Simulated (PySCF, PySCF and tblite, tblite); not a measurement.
# acetic acid (C2H4O2): conformers and averaged spectra

Aim: find the conformers of acetic acid (C2H4O2) (`CC(=O)O`), weigh them, and average their properties.

Programs: PySCF 2.14.0 with density-fitted response routines of our own, and tblite 0.8.0. All values are computed, except where a source is named. Atoms count from 0 throughout.

**Experimental background.**

Acetic acid, CH₃COOH: gas-phase and matrix-isolation measurements

Gas-phase ¹H NMR gives both a property of the single molecule and the energetics of its pairing. In the monomer the OH proton resonates 3.76 ppm from the CH₃ protons, a difference obtained by extrapolating vapour data at 423 K to zero pressure [1]. A global fit to shifts measured between 25 and 100 °C gives, per mole of cyclic dimer formed, an enthalpy of −15.4 ± 0.5 kcal/mol and an entropy of −36.6 ± 1.5 cal/(mol K) at 1 atm; the fit is worse at lower temperature [1].

Earlier infrared, vapour-density and thermal-conductivity work, quoted in the same paper, puts the dimerisation enthalpy at about −15 kcal/mol [1], in agreement with the NMR result.

Infrared spectroscopy of acetic acid in solid xenon at 10 K shows a narrow band at 3535 cm⁻¹, assigned to the O–H stretch of isolated molecules, with DFT simulations aiding the band identification [2]. Anharmonicity places this fundamental below the harmonic frequency by roughly 200 cm⁻¹.

The vacuum-ultraviolet absorption spectrum of the gas has a band maximum near 148.5 nm, a value quoted from earlier work [2]. This is not an adiabatic excitation energy.

Gas-phase ion energetics, also quoted from earlier work, give a first ionisation energy of 10.62 ± 0.02 eV and a proton affinity of 783 ± 1 kJ/mol, the latter for protonation at the carbonyl oxygen [3].

Sources

[1] "Dimerization of Acetic Acid in the Gas Phase—NMR Experiments and Quantum-Chemical Calculations" (2020, doi:10.3390/molecules25092150)
[2] "UV-photoprocessing of acetic acid (CH3COOH)-bearing interstellar ice analogs" (2023, arXiv:2312.01845)
[3] "Proton affinities and ion enthalpies" (2017, doi:10.1177/1469066717728451)

The runs below aren't set against these values.

### 1 The molecule as given

8 atoms, charge 0, multiplicity 1; geometry from: MMFF94s geometry.

Bonds of the start (Å): C0–C1 1.48, C0–H4 1.09, C0–H5 1.10, C0–H6 1.09, C1–O2 1.23, C1–O3 1.35, O3–H7 0.99.

### 2 GFN2-xTB relaxation, conformer 1

Job settings and geometry (Å):

```
{"job": {"xc": "GFN2-xTB", "basis": "xTB", "kind": "relax"}, "charge": 0, "multiplicity": 1}
C     -0.937900    -0.012200    -0.184900
C      0.461900     0.219000     0.231800
O      0.883300     1.101500     0.970300
O      1.307700    -0.694600    -0.279300
H     -1.022200     0.058100    -1.264600
H     -1.588900     0.760200     0.256800
H     -1.286900    -0.984400     0.159800
H      2.191900    -0.438100     0.085600
```

Launch:

```bash
$ OMP_NUM_THREADS=1 python ens_run.py task.json out
```

The driver reads the study from task.json and runs its stages one after another.

Standard output:

```text
step      E/eV     max force
  0    -393.40084    1.789
  1    -393.42286    2.255
  2    -393.45205    0.427
  3    -393.45670    0.313
  4    -393.46453    0.264
  5    -393.46948    0.253
  6    -393.47144    0.142
  7    -393.47266    0.090
  8    -393.47349    0.097
  9    -393.47400    0.074
 10    -393.47424    0.043
 11    -393.47439    0.036
 12    -393.47439    0.036
 13    -393.47446    0.038
 14    -393.47463    0.051
 15    -393.47474    0.056
 16    -393.47482    0.034
 17    -393.47491    0.032
 18    -393.47498    0.033
 19    -393.47502    0.022
 20    -393.47504    0.015
 21    -393.47506    0.013
 22    -393.47506    0.011
 23    -393.47507    0.007
 24    -393.47507    0.008
 25    -393.47508    0.007
 26    -393.47508    0.003
```

The energy fell by 0.074 eV, and the atoms moved 0.04 Å (root mean square).

### 3 DFT optimisation, start 1: PBE0-D3(BJ)/def2-SVP

Job settings and geometry (Å):

```
{"job": {"kind": "geom", "xc": "PBE0", "basis": "def2-SVP", "d3": "d3bj", "grid": 1, "maxiter": 40}, "charge": 0, "multiplicity": 1}
C     -0.950420     0.004787    -0.176055
C      0.466518     0.241863     0.259535
O      0.845882     1.124766     0.978473
O      1.301072    -0.671491    -0.257923
H     -1.001902     0.039184    -1.261519
H     -1.600474     0.759591     0.254274
H     -1.262229    -0.986153     0.144752
H      2.066013    -0.799864     0.324442
```

Standard output:

```text
step      E/eV     max force
  0     -6222.26160   0.9065
  1     -6222.36748   1.0813
  2     -6222.38483   0.9756
  3     -6222.36171   1.6682
  4     -6222.40135   0.5689
  5     -6222.40623   0.3776
  6     -6222.40846   0.0679
  7     -6222.40882   0.0559
  8     -6222.40908   0.0306
  9     -6222.40941   0.0311
 10     -6222.40963   0.0470
 11     -6222.40977   0.0255
 12     -6222.40982   0.0051
```

It took 19 s on 1 thread of Arm Neoverse V2, shared host; peak memory 0.31 GiB.

Gain 0.148 eV; displacement 0.13 Å root mean square.

### 4 Shieldings, conformer 1: WP04/pcSseg-2

Job settings and geometry (Å):

```
{"job": {"xc": "WP04", "basis": "pcSseg-2", "kind": "nmr", "pop": true}, "charge": 0, "multiplicity": 1}
C     -0.952449     0.010034    -0.181332
C      0.454538     0.173086     0.309523
O      0.841615     1.024130     1.064729
O      1.269263    -0.769185    -0.191515
H     -0.968991    -0.029143    -1.279857
H     -1.566910     0.840682     0.181805
H     -1.360220    -0.944502     0.183585
H      2.147613    -0.592419     0.179041
```

Standard output:

```text
coarse grid: 6824 points
cycle   1  E = -233.7478170063  dE =  6.449e-01  |g| = 1.319e+00  |ddm| = 1.801e+00
cycle   2  E = -232.9363151280  dE =  8.115e-01  |g| = 2.393e+00  |ddm| = 2.063e+00
cycle   3  E = -233.9871273343  dE = -1.051e+00  |g| = 5.360e-01  |ddm| = 1.726e+00
cycle   4  E = -234.0390554425  dE = -5.193e-02  |g| = 1.636e-01  |ddm| = 3.044e-01
cycle   5  E = -234.0427818122  dE = -3.726e-03  |g| = 5.613e-02  |ddm| = 8.257e-02
cycle   6  E = -234.0434746490  dE = -6.928e-04  |g| = 8.630e-03  |ddm| = 3.540e-02
cycle   7  E = -234.0434896287  dE = -1.498e-05  |g| = 1.820e-03  |ddm| = 5.348e-03
cycle   8  E = -234.0434902430  dE = -6.143e-07  |g| = 6.435e-04  |ddm| = 1.586e-03
final grid: 66320 points
cycle   9  E = -234.0388301404  dE = -9.853e-05  |g| = 6.259e-03  |ddm| = 3.134e-02
cycle  10  E = -234.0388163893  dE =  1.375e-05  |g| = 1.040e-02  |ddm| = 7.863e-03
cycle  11  E = -234.0388372288  dE = -2.084e-05  |g| = 2.462e-03  |ddm| = 5.449e-03
cycle  12  E = -234.0388382838  dE = -1.055e-06  |g| = 5.944e-04  |ddm| = 1.428e-03
cycle  13  E = -234.0388383311  dE = -4.732e-08  |g| = 3.255e-04  |ddm| = 3.405e-04
cycle  14  E = -234.0388383487  dE = -1.765e-08  |g| = 3.217e-05  |ddm| = 1.403e-04
cycle  15  E = -234.0388383489  dE = -1.750e-10  |g| = 9.201e-06  |ddm| = 2.245e-05
converged SCF energy = -234.0388383489

GIAO shielding tensors (ppm)
atom      isotropic    diamagn.    paramagn.     s11        s22        s33       span
  0 C      150.154     242.784     -92.630    131.903    141.531    177.028     45.124
  1 C       -8.639     250.653    -259.292   -116.591     29.958     60.715    177.306
  2 O     -115.463     395.175    -510.638   -363.391   -227.077    244.078    607.469
  3 O      108.339     389.956    -281.617    -52.638    132.057    245.597    298.235
  4 H       29.504      29.492       0.012     26.391     28.518     33.604      7.213
  5 H       29.810      29.531       0.280     26.403     28.679     34.349      7.946
  6 H       29.498      29.259       0.239     26.607     28.267     33.619      7.012
  7 H       25.632      30.638      -5.006     21.178     22.920     32.798     11.620
```

Run time: 14 s. Hardware: 1 thread of Arm Neoverse V2, shared host; peak memory 0.99 GiB.

Key values: HOMO -9.27 eV, LUMO -2.23 eV; dipole 1.81 D.

### 5 Single-point energy, conformer 1: CAM-B3LYP/def2-TZVP

The job, as its differences from that of step 4:

```diff
@@ -1,2 +1,2 @@
-{"job": {"xc": "WP04", "basis": "pcSseg-2", "kind": "nmr", "pop": true}, "charge": 0, "multiplicity": 1}
+{"job": {"xc": "CAM-B3LYP", "basis": "def2-TZVP", "kind": "sp"}, "charge": 0, "multiplicity": 1}
 C     -0.952449     0.010034    -0.181332
```

Standard output:

```text
coarse grid: 6824 points
cycle   1  E = -228.9253910445  dE =  6.626e-01  |g| = 9.722e-01  |ddm| = 2.088e+00
cycle   2  E = -228.7423411993  dE =  1.830e-01  |g| = 1.454e+00  |ddm| = 1.648e+00
cycle   3  E = -229.0917510805  dE = -3.494e-01  |g| = 1.792e-01  |ddm| = 1.119e+00
cycle   4  E = -229.0966421136  dE = -4.891e-03  |g| = 6.758e-02  |ddm| = 1.180e-01
cycle   5  E = -229.0973601404  dE = -7.180e-04  |g| = 1.302e-02  |ddm| = 4.556e-02
cycle   6  E = -229.0973960871  dE = -3.595e-05  |g| = 3.646e-03  |ddm| = 9.021e-03
cycle   7  E = -229.0973993851  dE = -3.298e-06  |g| = 8.175e-04  |ddm| = 4.569e-03
final grid: 66320 points
cycle   8  E = -229.0953408205  dE = -2.898e-05  |g| = 3.355e-03  |ddm| = 2.605e-02
cycle   9  E = -229.0953402419  dE =  5.786e-07  |g| = 3.950e-03  |ddm| = 3.947e-03
cycle  10  E = -229.0953430972  dE = -2.855e-06  |g| = 8.331e-04  |ddm| = 2.394e-03
cycle  11  E = -229.0953432096  dE = -1.124e-07  |g| = 2.225e-04  |ddm| = 5.495e-04
cycle  12  E = -229.0953432197  dE = -1.011e-08  |g| = 6.192e-05  |ddm| = 2.673e-04
cycle  13  E = -229.0953432204  dE = -7.026e-10  |g| = 2.229e-05  |ddm| = 5.470e-05
converged SCF energy = -229.0953432204
```

Run time: 4.2 s. Hardware: 1 thread of Arm Neoverse V2, shared host; peak memory 0.59 GiB.

In short: HOMO -9.64 eV, LUMO 1.44 eV; dipole 1.77 D.

### 6 Couplings, conformer 1: B3LYP/pcJ-1

The job, as its differences from that of step 5:

```diff
@@ -1,2 +1,2 @@
-{"job": {"xc": "CAM-B3LYP", "basis": "def2-TZVP", "kind": "sp"}, "charge": 0, "multiplicity": 1}
+{"job": {"xc": "B3LYP", "basis": "pcJ-1", "kind": "j"}, "charge": 0, "multiplicity": 1}
 C     -0.952449     0.010034    -0.181332
```

Standard output:

```text
coarse grid: 6824 points
cycle   1  E = -228.8786772107  dE =  5.947e-01  |g| = 9.848e-01  |ddm| = 2.215e+00
cycle   2  E = -228.4684905112  dE =  4.102e-01  |g| = 1.797e+00  |ddm| = 1.701e+00
cycle   3  E = -229.0295703311  dE = -5.611e-01  |g| = 3.396e-01  |ddm| = 1.275e+00
cycle   4  E = -229.0497552487  dE = -2.018e-02  |g| = 8.747e-02  |ddm| = 2.297e-01
cycle   5  E = -229.0508144894  dE = -1.059e-03  |g| = 2.814e-02  |ddm| = 5.244e-02
cycle   6  E = -229.0509876256  dE = -1.731e-04  |g| = 4.806e-03  |ddm| = 1.958e-02
cycle   7  E = -229.0509919943  dE = -4.369e-06  |g| = 1.093e-03  |ddm| = 3.093e-03
final grid: 66320 points
cycle   8  E = -229.1008335461  dE = -1.110e-04  |g| = 6.172e-03  |ddm| = 1.120e-02
cycle   9  E = -229.1008210088  dE =  1.254e-05  |g| = 1.002e-02  |ddm| = 8.880e-03
cycle  10  E = -229.1008393104  dE = -1.830e-05  |g| = 1.994e-03  |ddm| = 6.488e-03
cycle  11  E = -229.1008399344  dE = -6.240e-07  |g| = 6.877e-04  |ddm| = 1.433e-03
cycle  12  E = -229.1008400194  dE = -8.502e-08  |g| = 1.915e-04  |ddm| = 4.119e-04
cycle  13  E = -229.1008400256  dE = -6.170e-09  |g| = 1.125e-05  |ddm| = 9.301e-05
cycle  14  E = -229.1008400256  dE = -2.274e-11  |g| = 2.396e-06  |ddm| = 8.296e-06
converged SCF energy = -229.1008400256

Indirect spin-spin couplings (Hz)
  i      j    bonds     total        FC       PSO       DSO        SD
  0 C    1 C    1     62.907    63.568    -1.665     0.275     0.729
  0 C    2 O    2     -2.793    -3.810     1.130     0.052    -0.165
  0 C    3 O    2    -20.759   -21.232     0.429     0.012     0.033
  0 C    4 H    1    134.262   132.283     1.173     0.644     0.163
  0 C    5 H    1    143.496   141.700     0.974     0.633     0.190
  0 C    6 H    1    132.762   130.749     1.213     0.644     0.156
  0 C    7 H    3      7.247     7.323     0.697    -0.823     0.050
  1 C    2 O    1     27.636    16.394    13.947    -0.095    -2.610
  1 C    3 O    1     33.396    26.560     6.872    -0.135     0.099
  1 C    4 H    2     -6.692    -6.788    -0.067     0.045     0.117
  1 C    5 H    2     -4.642    -4.296    -0.368     0.030    -0.007
  1 C    6 H    2     -6.951    -7.114    -0.031     0.064     0.131
  1 C    7 H    2     -6.358    -4.602    -1.170    -0.434    -0.153
  2 O    3 O    2     -7.554    -1.004    -7.474    -0.041     0.965
  2 O    4 H    3     -2.031    -2.203    -0.088     0.301    -0.041
  2 O    5 H    3     -0.560    -1.003     0.402     0.048    -0.007
  2 O    6 H    3     -1.765    -1.849    -0.109     0.275    -0.081
  2 O    7 H    3      2.248    -0.820     2.481     0.018     0.569
  3 O    4 H    3      0.249     0.096     0.111     0.000     0.042
  3 O    5 H    3     -9.149    -9.219    -0.221     0.309    -0.019
  3 O    6 H    3      0.706     0.578     0.069     0.032     0.027
  3 O    7 H    1    -74.112   -63.591   -10.200    -0.337     0.017
  4 H    5 H    2    -12.216   -12.485     2.837    -2.760     0.192
  4 H    6 H    2    -19.632   -20.021     2.565    -2.440     0.264
  4 H    7 H    4     -0.232    -0.024     2.519    -2.721    -0.006
  5 H    6 H    2    -13.776   -14.063     2.791    -2.708     0.204
  5 H    7 H    4      3.857     4.042     2.450    -2.662     0.028
  6 H    7 H    4     -0.626    -0.421     2.439    -2.641    -0.003
```

Wall time 14 s (1 thread of Arm Neoverse V2, shared host); peak memory 0.62 GiB.

This run: HOMO -7.83 eV, LUMO 0.01 eV; dipole 1.69 D.

### 7 The ensemble: properties at WP04/pcSseg-2

Job settings and geometry (Å):

```
{"job": {"study": "conf", "smiles": "CC(=O)O", "search": {"seed": 6700, "n_embed": 90, "ff_keep": 14, "window": 3.0, "nmax": 8, "temps": [180, 230, 298.15, 330, 400], "t_ref": 298.15, "order": 0.0005, "geom": true}, "level": {"nmr": {"xc": "WP04", "basis": "pcSseg-2"}, "sp": {"xc": "CAM-B3LYP", "basis": "def2-TZVP"}, "j": {"xc": "B3LYP", "basis": "pcJ-1", "top": 4}}, "kind": "conf"}, "charge": 0, "multiplicity": 1}
C     -0.952449     0.010034    -0.181332
C      0.454538     0.173086     0.309523
O      0.841615     1.024130     1.064729
O      1.269263    -0.769185    -0.191515
H     -0.968991    -0.029143    -1.279857
H     -1.566910     0.840682     0.181805
H     -1.360220    -0.944502     0.183585
H      2.147613    -0.592419     0.179041
```

Standard output:

```text
conformer  sym    E(xTB)   E(DFT)   G(298.15 K)  weight  dipole/D
    1     Cs      0.000    0.000    0.000   1.0000    1.770

mean shielding (ppm) by class
class atoms           180 K      230 K   298.15 K      330 K      400 K
  0 C  0            150.154    150.154    150.154    150.154    150.154
  1 C  1             -8.639     -8.639     -8.639     -8.639     -8.639
  2 O  2           -115.463   -115.463   -115.463   -115.463   -115.463
  3 O  3            108.339    108.339    108.339    108.339    108.339
  4 H  4,5,6         29.604     29.604     29.604     29.604     29.604
  5 H  7             25.632     25.632     25.632     25.632     25.632
```

It took 32 s on 1 thread of Arm Neoverse V2, shared host. This counts the runs that the step sums up.

The search (ETKDG and KDG, MMFF94s, GFN2-xTB) embedded 90 structures, kept 1 distinct ones after the force field and 1 after xTB; 1 was carried on (window 3.0 kcal/mol at the search's own energies). Energies: CAM-B3LYP/def2-TZVP with D3(BJ).

Conformer by conformer (298 K):

```tsv
no.	group	mirror pair	ΔE xTB	ΔE DFT	ΔG	weight (%)	μ (D)	O2–C1–O3–H7 (°)	A, B, C (GHz)
1	Cs	no	0.00	0.00	0.00	100.0	1.77	0	11.48, 9.52, 5.38
```

Energies in kcal/mol. ΔG holds xTB vibrations and rotation, symmetry numbers and mirror pairs.

Shifts against references run at the same level (13C TMS 172.1, 1H TMS 31.61, 17O H2O 314.1 ppm of shielding), by class of atoms, at 298 K:

```tsv
atoms	environment	average	measured
C1	carboxylic acid carbon	180.7	176.0
C0	methyl carbon α to a carbonyl	21.9	20.8
H7	hydrogen on an acid hydroxyl oxygen	5.98	–
H4, H5, H6	hydrogen on a methyl carbon α to a carbonyl	2.01	2.10
O2	carbonyl oxygen	429.5	–
O3	acid hydroxyl oxygen	205.7	–
```

Measured: solution, CDCl3, 298 K; Fulmer et al., Organometallics 2010, 29, 2176.

Couplings (Hz, B3LYP/pcJ-1; one pair named for each class), from conformers that hold 100 % of the weight:

```tsv
pair	bonds	average
C0–H4	1	136.8
O3–H7	1	-74.1
C0–C1	1	62.9
C1–O3	1	33.4
C1–O2	1	27.6
C0–O3	2	-20.8
H4–H5	2	-15.2
O2–O3	2	-7.5
C1–H7	2	-6.4
C1–H4	2	-6.1
C0–O2	2	-2.8
C0–H7	3	7.2
O3–H4	3	-2.7
O2–H7	3	2.2
O2–H4	3	-1.4
H4–H7	4	1.0
```

Effective distances for nuclear Overhauser effects, ⟨r⁻⁶⟩^(−1/6) over all pairs of two classes (Å): H4···H7 3.62.

### 8 Results

| quantity | value |
| --- | --- |
| conformers | 1; the first in weight is no. 1 (Cs), 100 % at 298 K |
| root-mean-square dipole | 1.77 D |
| averaged 13C shifts (WP04/pcSseg-2) | 180.7, 21.9 ppm |
| averaged 1H shifts (WP04/pcSseg-2) | 5.98, 2.01 ppm |

**Reading.** The search found one conformer in the window, so the averages are its own values. Against 1 measured 1H shift the average misses by 0.09 ppm. Against 2 measured 13C shifts the average misses by 2.9 ppm. Vibration and solvent are missing from the shifts, so part of that gap is not the functional's. Protons on O, N, S or Se exchange and bind to solvent, so their values hold for the lone molecule only.
